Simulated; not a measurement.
# CHAl (singlet): correlated methods under varied settings at distance Al1–C2 = 2.934 Å

Aim: run CHAl (singlet) at one geometry under a spread of methods and options, and see what each costs and gives.

Method: the settings change from run to run; program: unnamed code, Gaussian basis.

21 further runs of the same task are left out: 1 for a known fault of the program, 18 that didn't finish, 2 set aside as unsound or not needed.

### Step 1. The system

The geometry derives from a PBE0/def2-TZVP stationary point (not a proven minimum). One bond is set to the value named and the two fragments are kept rigid.

3 atoms, charge 0, spin multiplicity 1.

Atoms are counted from 1 here; the program's logs count them from 0.

Bond lengths: C2–H3 1.096 Å.

### Step 2. BCCD(T) on RHF/6-31G

The input, in.yaml:

```yaml
crystal:
  periodic: [false, false, false]
  atoms:
    - {symbol: Al, position_ang: [0.000000, -0.069599, 2.226554]}
    - {symbol: C, position_ang: [0.000000, -0.321048, -0.696651]}
    - {symbol: H, position_ang: [0.000000, 0.390648, -1.529902]}
basis:
  gaussian: {orbitals: 6-31G}
magnetization: {spin_polarized: false}
correlation: {method: bccd_t, electrons: outside_noble_gas, diis_vectors: 2}
scf: {lower_state_search: full}
```

The run is started by

```sh
$ dft run in.yaml --threads 1 --pin off --events-out ev --progress --plain --max-ram 2393MiB
```

The program printed, cut to the lines that bear on the results:

```text
Functional definition: HF
  name "HF"
  cite "Fock, Z. Phys. 61, 126 (1930) doi:10.1007/BF01340294"
  parent pbe
[...]
297 factors; integrals over basis functions are off by at most 2.9e-4 eV
[...]
mean field -7621.49682050 eV, -280.0848421172 hartree, gradient 2.6e-6 eV, S^2 0.000000; 7 other end points of the search recorded, 0 dependent functions left out; unrestricted orbitals would lower it
[...]
determinant -7621.49682050 eV, -280.0848421172 hartree, with singles and doubles -7625.20724275 eV, -280.2211976200 hartree
determinant -7620.72032921 eV, -280.0563065886 hartree, with singles and doubles -7624.75524352 eV, -280.2045869547 hartree
determinant -7621.49682050 eV, -280.0848421172 hartree, with singles and doubles -7625.21550376 eV, -280.2215012064 hartree
determinant -7620.72032921 eV, -280.0563065886 hartree, with singles and doubles -7624.76924749 eV, -280.2051015912 hartree
unrestricted determinant -7622.65484850 eV, -280.1273988614 hartree, S^2 1.2109
6 core orbitals not correlated: weight in the atoms' cores, before any rotation towards them, 1.000 or more for the frozen orbitals, at most 0.000 for the correlated occupied ones
reference -7621.49682050 eV, -280.0848421172 hartree; 4, 4 occupied and 14, 14 virtual orbitals, 297 factors
second order -2.69274401 eV of doubles, -0.00000000 eV of singles
cycle   1  -3.70201435 eV  change    1.7e-2 eV  update   5.0e-2
[...]
cycle  23  -3.70168814 eV  change   -2.0e-6 eV  update   8.5e-6
perturbative correction -0.15950144 eV, -0.0058615698 hartree
Total energy: -7625.35801008 eV, -280.2267382171 hartree
```

Run time: 2.4 s. Hardware: 1 thread of Arm Neoverse N1, shared host.

From the report: correlation -3.8612 eV; largest double amplitude 0.14.

### Step 3. CASCI(2,5)/6-31G

in.yaml: that of step 2 with these lines changed.

```diff
@@ -8,4 +8,2 @@
   gaussian: {orbitals: 6-31G}
-magnetization: {spin_polarized: false}
-correlation: {method: bccd_t, electrons: outside_noble_gas, diis_vectors: 2}
-scf: {lower_state_search: full}
+correlation: {active_space: {window: {electrons: 2, orbitals: 5}, fixed_orbitals: true}}
```

The command is unchanged.

The program printed:

```text
Functional definition: HF
  name "HF"
  cite "Fock, Z. Phys. 61, 126 (1930) doi:10.1007/BF01340294"
  parent pbe
  exchange = exact_x
  correlation = 0
297 factors; integrals over basis functions are off by at most 2.9e-4 eV
mean field evaluation 1: about -7620.3654 eV, gradient 1.4e1 eV
mean field evaluation 2: about -7620.3652 eV, gradient 1.4e1 eV
mean field evaluation 4: about -7621.4701 eV, gradient 1.5e0 eV
mean field evaluation 8: about -7621.4968 eV, gradient 2.0e-3 eV
mean field evaluation 16: about -7619.7530 eV, gradient 1.1e1 eV
mean field evaluation 32: about -7621.4929 eV, gradient 3.0e-1 eV
mean field evaluation 64: about -7620.7203 eV, gradient 2.7e-6 eV
mean field -7621.49682050 eV, -280.0848421172 hartree, gradient 2.6e-6 eV, S^2 0.000000; 7 other end points of the search recorded, 0 dependent functions left out
reference -7621.49682050 eV, -280.0848421172 hartree; 10, 10 occupied and 14, 14 virtual orbitals, 297 factors
state -7622.02099710 eV, -280.1041052522 hartree
Total energy: -7622.02099710 eV, -280.1041052522 hartree
```

It took 0.3 s on 1 thread of Arm Neoverse N1, shared host.

From the report: 13 determinants; active occupations 1.83, 0.11, 0.06, 0.00, 0.00.

### Step 4. MP2 on RHF/cc-pVDZ

in.yaml: that of step 3 with these lines changed.

```diff
@@ -7,3 +7,4 @@
 basis:
-  gaussian: {orbitals: 6-31G}
-correlation: {active_space: {window: {electrons: 2, orbitals: 5}, fixed_orbitals: true}}
+  gaussian: {orbitals: cc-pVDZ}
+magnetization: {spin_polarized: false}
+correlation: {method: mp2, electrons: outside_noble_gas}
```

Same command.

The program printed, cut to the lines that bear on the results:

```text
Functional definition: HF
  name "HF"
  cite "Fock, Z. Phys. 61, 126 (1930) doi:10.1007/BF01340294"
  parent pbe
[...]
359 factors; integrals over basis functions are off by at most 6.7e-4 eV
[...]
mean field -7622.59410400 eV, -280.1251665422 hartree, gradient 4.3e-6 eV, S^2 0.000000; 7 other end points of the search recorded, 0 dependent functions left out; unrestricted orbitals would lower it
[...]
unrestricted determinant -7623.79534556 eV, -280.1693113553 hartree, S^2 1.2119
6 core orbitals not correlated: weight in the atoms' cores, before any rotation towards them, 1.000 or more for the frozen orbitals, at most 0.000 for the correlated occupied ones
reference -7622.59410400 eV, -280.1251665422 hartree; 4, 4 occupied and 27, 27 virtual orbitals, 359 factors
second order -4.09755208 eV of doubles, -0.00000000 eV of singles
Total energy: -7626.69165609 eV, -280.2757488039 hartree
```

It took 0.78 s on 1 thread of Arm Neoverse N1, shared host.

### Step 5. NEVPT4(SD)(8,6)/6-31G

The input, in.yaml:

```yaml
crystal:
  periodic: [false, false, false]
  atoms:
    - {symbol: Al, position_ang: [0.000000, -0.069599, 2.226554]}
    - {symbol: C, position_ang: [0.000000, -0.321048, -0.696651]}
    - {symbol: H, position_ang: [0.000000, 0.390648, -1.529902]}
basis:
  gaussian: {orbitals: 6-31G}
hamiltonian: {pseudopotentials: {relativity: scalar}}
correlation: {method: fic_nevpt4_sd, electrons: all, active_space: {window: {electrons: 8, orbitals: 6}}}
accuracy: high
scf: {lower_state_search: off}
```

Launched as before.

The program printed, cut to the lines that bear on the results:

```text
Functional definition: HF
  name "HF"
  cite "Fock, Z. Phys. 61, 126 (1930) doi:10.1007/BF01340294"
  parent pbe
[...]
517 factors; integrals over basis functions are off by at most 3.7e-9 eV
[...]
mean field -7632.67896610 eV, -280.4957783886 hartree, gradient 2.3e-8 eV, S^2 0.000000; 0 other end points of the search recorded, 0 dependent functions left out
reference -7632.67896610 eV, -280.4957783886 hartree; 10, 10 occupied and 14, 14 virtual orbitals, 517 factors
state -7634.18546956 eV, -280.5511413695 hartree
state -7634.18546956 eV, -280.5511413695 hartree; corrected -7636.43168536 eV, -280.6336882777 hartree
Total energy: -7636.43168536 eV, -280.6336882777 hartree
Relativity: scalar
Checks for a lower state left out: stability, starts, cluster_reference, orbital_swaps, neighbouring_geometries, increment
```

It took 1.5 s on 1 thread of Arm Neoverse N1, shared host.

From the report: 225 determinants; active occupations 2.00, 1.98, 1.96, 1.76, 0.24, 0.05.

### Step 6. HF/cc-pVDZ

The input, in.yaml:

```yaml
crystal:
  periodic: [false, false, false]
  atoms:
    - {symbol: Al, position_ang: [0.000000, -0.069599, 2.226554]}
    - {symbol: C, position_ang: [0.000000, -0.321048, -0.696651]}
    - {symbol: H, position_ang: [0.000000, 0.390648, -1.529902]}
basis:
  gaussian: {orbitals: cc-pVDZ}
magnetization: {spin_polarized: false}
hamiltonian: {xc: hf}
scf: {lower_state_search: light}
output: {forces: true, orbitals: {seedname: orbitals}}
```

Launched as before.

The program printed, cut to the lines that bear on the results:

```text
Functional definition: HF
  name "HF"
  cite "Fock, Z. Phys. 61, 126 (1930) doi:10.1007/BF01340294"
  parent pbe
[...]
359 factors; integrals over basis functions are off by at most 6.7e-4 eV
[...]
mean field -7622.59410400 eV, -280.1251665422 hartree, gradient 2.6e-5 eV, S^2 0.000000; 3 other end points of the search recorded, 0 dependent functions left out
[...]
reference -7622.59410400 eV, -280.1251665422 hartree; 10, 10 occupied and 27, 27 virtual orbitals, 359 factors
Total energy: -7622.59410400 eV, -280.1251665422 hartree
Atom 0 at     0.000000    -0.069599     2.226554 Å, force    -0.000000     0.072259    -2.291190 eV/Å
Atom 1 at     0.000000    -0.321048    -0.696651 Å, force     0.000000    -0.936906     2.197223 eV/Å
Atom 2 at     0.000000     0.390648    -1.529902 Å, force     0.000000     0.864646     0.093967 eV/Å
Dipole moment:     0.000000     0.298036     0.728211 e Å
```

Run time: 0.51 s. Hardware: 1 thread of Arm Neoverse N1, shared host.

### Step 7. CASSCF(6,6)/6-31G

The input, in.yaml:

```yaml
crystal:
  periodic: [false, false, false]
  atoms:
    - {symbol: Al, position_ang: [0.000000, -0.069599, 2.226554]}
    - {symbol: C, position_ang: [0.000000, -0.321048, -0.696651]}
    - {symbol: H, position_ang: [0.000000, 0.390648, -1.529902]}
basis:
  gaussian: {orbitals: 6-31G}
correlation: {active_space: {window: {electrons: 6, orbitals: 6}}}
```

The command is unchanged.

The program printed:

```text
Functional definition: HF
  name "HF"
  cite "Fock, Z. Phys. 61, 126 (1930) doi:10.1007/BF01340294"
  parent pbe
  exchange = exact_x
  correlation = 0
297 factors; integrals over basis functions are off by at most 2.9e-4 eV
mean field evaluation 1: about -7620.3654 eV, gradient 1.4e1 eV
mean field evaluation 2: about -7620.3652 eV, gradient 1.4e1 eV
mean field evaluation 4: about -7621.4701 eV, gradient 1.5e0 eV
mean field evaluation 8: about -7621.4968 eV, gradient 2.0e-3 eV
mean field evaluation 16: about -7619.7530 eV, gradient 1.1e1 eV
mean field evaluation 32: about -7621.4929 eV, gradient 3.0e-1 eV
mean field evaluation 64: about -7620.7203 eV, gradient 2.7e-6 eV
mean field -7621.49682050 eV, -280.0848421172 hartree, gradient 2.6e-6 eV, S^2 0.000000; 7 other end points of the search recorded, 0 dependent functions left out
reference -7621.49682050 eV, -280.0848421172 hartree; 10, 10 occupied and 14, 14 virtual orbitals, 297 factors
state -7623.57102820 eV, -280.1610678444 hartree
Total energy: -7623.57102820 eV, -280.1610678444 hartree
```

Wall time 2.4 s (1 thread of Arm Neoverse N1, shared host).

From the report: 400 determinants; active occupations 1.98, 1.95, 1.75, 0.25, 0.05, 0.02.

### Step 8. All runs side by side

Where basis and cores are those of an earlier FCI/6-31G run (-7625.4458 eV), and the state is the same kind, the miss against it is given.

```tsv
level	correlated	functions	energy (eV)	from FCI (meV)	time
BCCD(T) on RHF/6-31G	outside noble gas	24	-7625.3580	87.8	2.4 s
CASCI(2,5)/6-31G		24	-7622.0210	3424.8	0.3 s
MP2 on RHF/cc-pVDZ	outside noble gas	37	-7626.6917		0.78 s
NEVPT4(SD)(8,6)/6-31G (relativity set)	all	24	-7636.4317		1.5 s
HF/cc-pVDZ		37	-7622.5941		0.51 s
CASSCF(6,6)/6-31G		24	-7623.5710	1874.8	2.4 s
```

### Step 9. Results

| quantity | value |
| --- | --- |
| runs | 6 |
| quickest | CASCI(2,5)/6-31G, 0.3 s |
| slowest | CASSCF(6,6)/6-31G, 2.4 s |

**Reading.** Total energies in different bases, with other cores or another treatment of relativity can't be set against each other. CASSCF(6,6)/6-31G took 8 times as long as CASCI(2,5)/6-31G; the jobs differ in more than the method. Hartree-Fock, CASSCF and CASCI lack dynamic correlation by design.
